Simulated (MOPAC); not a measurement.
# C5H12O (SMILES CCCOCC) at RM1

Aim: the adiabatic ionisation energy of C5H12O at RM1, from 2 runs. 

Program for the calculation: MOPAC 23.2.5.

8 further runs of the same task are left out: 1 that didn't finish, 7 set aside as unsound or not needed.

**The experiment to reproduce.**

CRC Handbook of Chemistry and Physics quotes, for the gas at 298.15 K: heat of formation -65 kcal/mol.

How close the calculation comes is told below.

## Step 1: The molecule

C5H12O has 18 atoms, charge 0, and is taken as a singlet. As SMILES, `CCCOCC`. All atoms were displaced at random from a relaxed shape. The run starts from this shape.

Some bond lengths: C1–C2 1.498 Å, C2–C3 1.547 Å, C3–O4 1.412 Å, O4–C5 1.410 Å, C5–C6 1.538 Å, C1–H7 1.083 Å, C1–H8 1.109 Å, C1–H9 1.102 Å, C2–H10 1.097 Å, C2–H11 1.084 Å, C3–H12 1.091 Å, C3–H13 1.088 Å, C5–H14 1.093 Å, C5–H15 1.093 Å, C6–H16 1.100 Å, C6–H17 1.096 Å. Some angles: C1–C2–C3 110.7°, C2–C3–O4 114.0°, C3–O4–C5 114.4°, O4–C5–C6 107.0°, C1–C2–H10 109.2°, C1–C2–H11 110.8°, C3–C2–H10 109.5°, C3–C2–H11 109.0°, C2–C1–H7 112.9°, C2–C1–H8 112.6°.

## Step 2: A structure relaxation at RM1

Input file calc.mop:

```
GNORM=0.05 CHARGE=0 CYCLES=300 MULLIK PRECISE DISP RM1 AUX(PRECISION=9) THREADS=1
optimise of C5H12O

C     -1.714632 1    -0.852654 1     2.127202 1
C     -0.510709 1    -0.659011 1     1.256528 1
C     -0.928902 1    -0.194205 1    -0.158314 1
O      0.119838 1    -0.220319 1    -1.103797 1
C      1.082024 1     0.795606 1    -0.933298 1
C      2.004383 1     0.751229 1    -2.162666 1
H     -2.389969 1    -1.611311 1     1.751274 1
H     -2.323916 1     0.069285 1     2.224151 1
H     -1.422874 1    -1.167571 1     3.142206 1
H      0.143981 1     0.094750 1     1.710054 1
H      0.054958 1    -1.580425 1     1.172285 1
H     -1.378146 1     0.798865 1    -0.114411 1
H     -1.667246 1    -0.895721 1    -0.541225 1
H      1.676711 1     0.628155 1    -0.031698 1
H      0.603684 1     1.776501 1    -0.872261 1
H      1.427760 1     0.926168 1    -3.083150 1
H      2.754237 1     1.545866 1    -2.080588 1
H      2.504378 1    -0.220963 1    -2.238881 1
```

Run with:

```sh
mopac calc.mop
```

calc.out:

```text
MOPAC v23.2.5
RM1 CALCULATION RESULTS
[...]
 *  GNORM      - EXIT WHEN GRADIENT NORM DROPS BELOW 0.050
[...]
           Empirical Formula: C5 H12 O  =    18 atoms
      MOLECULAR POINT GROUP   :   C1
[...]
 CYCLE:     1 TIME:   0.008 TIME LEFT:  2.00D  GRAD.:    64.647 HEAT: -59.44573
[...]
 CYCLE:    89 TIME:   0.004 TIME LEFT:  2.00D  GRAD.:     0.039 HEAT: -62.15198
[...]
     SCF FIELD WAS ACHIEVED
[...]
                              SUM =        -62.15198 KCAL/MOL = FINAL HEAT OF FORMATION
          TOTAL ENERGY            =      -1114.34782 EV
          ELECTRONIC ENERGY       =      -4651.17749 EV
          CORE-CORE REPULSION     =       3536.82967 EV
          COSMO AREA              =        146.63 SQUARE ANGSTROMS
          COSMO VOLUME            =        134.08 CUBIC ANGSTROMS
          GRADIENT NORM           =          0.03850          =       0.00908 PER ATOM
          IONIZATION POTENTIAL    =         10.244357 EV
          HOMO LUMO ENERGIES (EV) =        -10.244  3.346
          NO. OF FILLED LEVELS    =         19
          MOLECULAR WEIGHT        =         88.1492         POINT GROUP:  C1
[...]
                             CARTESIAN COORDINATES
   1    C       -1.727629569    -0.827836484     2.100246525
   2    C       -0.502057799    -0.564407238     1.242739741
   3    C       -0.928829962    -0.220256895    -0.187410496
   4    O        0.146894002    -0.266525271    -1.083994330
   5    C        1.148072016     0.698521265    -0.858472628
   6    C        1.922095139     0.792827986    -2.169780191
   7    H       -2.313314672    -1.686032446     1.739893184
   8    H       -2.409957948     0.034148905     2.127903041
   9    H       -1.456269660    -1.049042789     3.142664446
  10    H        0.101577816     0.256386083     1.683336795
  11    H        0.172932699    -1.445812410     1.244255108
  12    H       -1.466554962     0.755202563    -0.221903069
  13    H       -1.625333521    -0.979342471    -0.604627165
[...]
              NET ATOMIC CHARGES AND DIPOLE CONTRIBUTIONS
  ATOM NO.   TYPE          CHARGE      No. of ELECS.   s-Pop       p-Pop
    1          C          -0.171858        4.1719     1.15409     3.01777
    2          C          -0.160709        4.1607     1.17442     2.98628
    3          C           0.034483        3.9655     1.17626     2.78925
    4          O          -0.293784        6.2938     1.87178     4.42201
    5          C           0.042081        3.9579     1.17268     2.78524
    6          C          -0.189647        4.1896     1.15792     3.03173
    7          H           0.060344        0.9397     0.93966
    8          H           0.057457        0.9425     0.94254
    9          H           0.058965        0.9410     0.94104
   10          H           0.064667        0.9353     0.93533
   11          H           0.079116        0.9209     0.92088
   12          H           0.047358        0.9526     0.95264
[...]
 DIPOLE           X         Y         Z       TOTAL
 POINT-CHG.    -0.073     0.617     0.682     0.922
 HYBRID        -0.019     0.265     0.338     0.430
 SUM           -0.092     0.882     1.020     1.351
[...]
 * JOB ENDED NORMALLY *
[...]
```

Wall time 0.48 s (1 thread of Arm Neoverse N1, shared host).

The path in brief:

```tsv
step	energy from the first frame kept (eV)	largest force (eV/Å)
0	0.0000	1.1737
4	-0.0866	0.8024
8	-0.1065	0.1272
12	-0.1102	0.1918
16	-0.1127	0.0900
20	-0.1135	0.0143
24	-0.1136	0.0109
28	-0.1138	0.0135
32	-0.1140	0.0158
36	-0.1145	0.0247
40	-0.1148	0.0131
44	-0.1151	0.0213
48	-0.1161	0.0277
52	-0.1165	0.0133
56	-0.1166	0.0052
60	-0.1166	0.0067
64	-0.1167	0.0084
68	-0.1169	0.0256
72	-0.1172	0.0065
76	-0.1172	0.0062
80	-0.1172	0.0089
84	-0.1174	0.0041
88	-0.1174	0.0007
```

After the run. Some bond lengths: C1–C2 1.519 Å, C2–C3 1.532 Å, C3–O4 1.401 Å, O4–C5 1.409 Å, C5–C6 1.526 Å, C1–H7 1.100 Å, C1–H8 1.100 Å, C1–H9 1.100 Å, C2–H10 1.110 Å, C2–H11 1.110 Å, C3–H12 1.114 Å, C3–H13 1.111 Å, C5–H14 1.114 Å, C5–H15 1.114 Å, C6–H16 1.099 Å, C6–H17 1.099 Å. Some angles: C1–C2–C3 110.0°, C2–C3–O4 112.1°, C3–O4–C5 114.9°, O4–C5–C6 105.4°, C1–C2–H10 110.1°, C1–C2–H11 110.6°, C3–C2–H10 110.9°, C3–C2–H11 110.4°, C2–C1–H7 112.3°, C2–C1–H8 112.3°.

## Step 3: The doublet cation: a geometry optimisation at RM1

Input file run.mop:

```
RM1 DISP GNORM=0.05 CHARGE=1 CYCLES=300 DOUBLET AUX(PRECISION=9) THREADS=1
RM1 optimise

C     -1.727630 +1    -0.827836 +1     2.100247 +1
C     -0.502058 +1    -0.564407 +1     1.242740 +1
C     -0.928830 +1    -0.220257 +1    -0.187410 +1
O      0.146894 +1    -0.266525 +1    -1.083994 +1
C      1.148072 +1     0.698521 +1    -0.858473 +1
C      1.922095 +1     0.792828 +1    -2.169780 +1
H     -2.313315 +1    -1.686032 +1     1.739893 +1
H     -2.409958 +1     0.034149 +1     2.127903 +1
H     -1.456270 +1    -1.049043 +1     3.142664 +1
H      0.101578 +1     0.256386 +1     1.683337 +1
H      0.172933 +1    -1.445812 +1     1.244255 +1
H     -1.466555 +1     0.755203 +1    -0.221903 +1
H     -1.625334 +1    -0.979342 +1    -0.604627 +1
H      1.814014 +1     0.381820 +1    -0.023695 +1
H      0.738281 +1     1.692373 +1    -0.564566 +1
H      1.286709 +1     1.127147 +1    -3.002108 +1
H      2.754681 +1     1.505081 +1    -2.086693 +1
H      2.349813 +1    -0.175010 +1    -2.468253 +1
```

Run with:

```sh
mopac run.mop
```

run.out, cut to the lines that bear on the results:

```text
MOPAC v23.2.5
RM1 CALCULATION RESULTS
[...]
 *  GNORM      - EXIT WHEN GRADIENT NORM DROPS BELOW 0.050
[...]
           Empirical Formula: C5 H12 O  =    18 atoms
      MOLECULAR POINT GROUP   :   C1
[...]
 CYCLE:     1 TIME:   0.012 TIME LEFT:  2.00D  GRAD.:    58.149 HEAT:  157.5747
[...]
 CYCLE:   104 TIME:   0.004 TIME LEFT:  2.00D  GRAD.:     0.048 HEAT:  151.5525
[...]
     SCF FIELD WAS ACHIEVED
[...]
                              SUM =        151.55253 KCAL/MOL = FINAL HEAT OF FORMATION
          TOTAL ENERGY            =      -1105.08072 EV
          ELECTRONIC ENERGY       =      -4644.73866 EV
          CORE-CORE REPULSION     =       3539.65794 EV
          COSMO AREA              =        145.66 SQUARE ANGSTROMS
          COSMO VOLUME            =        132.55 CUBIC ANGSTROMS
          GRADIENT NORM           =          0.04771          =       0.01125 PER ATOM
          IONIZATION POTENTIAL    =         16.079676 EV
          ALPHA SOMO LUMO (EV)    =        -16.080 -4.201
          BETA  SOMO LUMO (EV)    =        -16.167 -8.258
          NO. OF ALPHA ELECTRONS  =         19
          NO. OF BETA  ELECTRONS  =         18
          MOLECULAR WEIGHT        =         88.1492         POINT GROUP:  Cs
[...]
                             CARTESIAN COORDINATES
[...]
              NET ATOMIC CHARGES AND DIPOLE CONTRIBUTIONS
  ATOM NO.   TYPE          CHARGE      No. of ELECS.   s-Pop       p-Pop
    1          C          -0.199305        4.1993     1.15649     3.04282
    2          C          -0.156264        4.1563     1.17489     2.98137
    3          C          -0.067305        4.0673     1.21578     2.85153
    4          O           0.066014        5.9340     1.85909     4.07489
    5          C          -0.037933        4.0379     1.20670     2.83124
    6          C          -0.223512        4.2235     1.16159     3.06192
    7          H           0.088575        0.9114     0.91143
    8          H           0.088583        0.9114     0.91142
    9          H           0.111068        0.8889     0.88893
   10          H           0.109587        0.8904     0.89041
   11          H           0.109489        0.8905     0.89051
   12          H           0.214177        0.7858     0.78582
[...]
                    (S**2)  =    0.757585
[...]
 * JOB ENDED NORMALLY *
[...]
```

Run time: 0.73 s. Hardware: 1 thread of Arm Neoverse N1, shared host.

Steps, from the record of the run:

```tsv
step	energy from the first frame kept (eV)	largest force (eV/Å)
0	0.0000	1.5391
5	-0.0767	0.1344
10	-0.0819	0.2575
15	-0.0851	0.0896
20	-0.0961	0.2711
25	-0.1207	0.1647
30	-0.1725	0.7428
35	-0.2175	0.1050
40	-0.2334	0.0907
45	-0.2377	0.0548
50	-0.2440	0.0469
55	-0.2551	0.0820
60	-0.2574	0.0304
65	-0.2592	0.0313
70	-0.2606	0.0303
75	-0.2610	0.0075
80	-0.2611	0.0063
85	-0.2611	0.0025
90	-0.2611	0.0014
95	-0.2611	0.0220
100	-0.2611	0.0015
103	-0.2611	0.0007
```

After the run. Some bond lengths: C1–C2 1.522 Å, C2–C3 1.515 Å, C3–O4 1.368 Å, O4–C5 1.401 Å, C5–C6 1.521 Å, C1–H7 1.100 Å, C1–H8 1.100 Å, C1–H9 1.102 Å, C2–H10 1.113 Å, C2–H11 1.113 Å, C3–H12 1.138 Å, C3–H13 1.138 Å, C5–H14 1.124 Å, C5–H15 1.124 Å, C6–H16 1.101 Å, C6–H17 1.103 Å. Some angles: C1–C2–C3 108.9°, C2–C3–O4 119.4°, C3–O4–C5 122.2°, O4–C5–C6 105.7°, C1–C2–H10 110.1°, C1–C2–H11 110.0°, C3–C2–H10 111.2°, C3–C2–H11 111.2°, C2–C1–H7 112.7°, C2–C1–H8 112.8°.

## Step 4: Summary of results

At RM1:

```
                                                               quantity           value
                                    run 1, RM1: total energy at the end    -40.95153 Eh
                                              run 1, RM1: dipole moment          1.35 D
                                                run 1, RM1: HOMO energy       -10.24 eV
                                                run 1, RM1: LUMO energy         3.35 eV
                                              run 1, RM1: HOMO–LUMO gap        13.59 eV
                                          run 1, RM1: heat of formation  -62.2 kcal/mol
                                doublet cation: total energy at the end    -40.61097 Eh
                             doublet cation: HOMO energy (over α and β)       -16.08 eV
                             doublet cation: LUMO energy (over α and β)        -8.26 eV
                                      doublet cation: heat of formation  151.6 kcal/mol
                                                   doublet cation: ⟨S²⟩           0.758
adiabatic ionisation energy (to the doublet cation, no zero-point term)        9.267 eV
```

**Reading.** The adiabatic ionisation energy (to the doublet cation, no zero-point term) is 9.27 eV (894 kJ/mol). The optimisation (run 1, RM1) took 88 steps and changed the energy by -0.117 eV. Mulliken charges (run 1, RM1) run from -0.33 on O4 to +0.12 on H13. The measured heat of formation at 298 K is -65.0 kcal/mol (CRC Handbook of Chemistry and Physics); the method is off by +2.9 kcal/mol. The optimisation (doublet cation) took 103 steps and changed the energy by -0.261 eV.
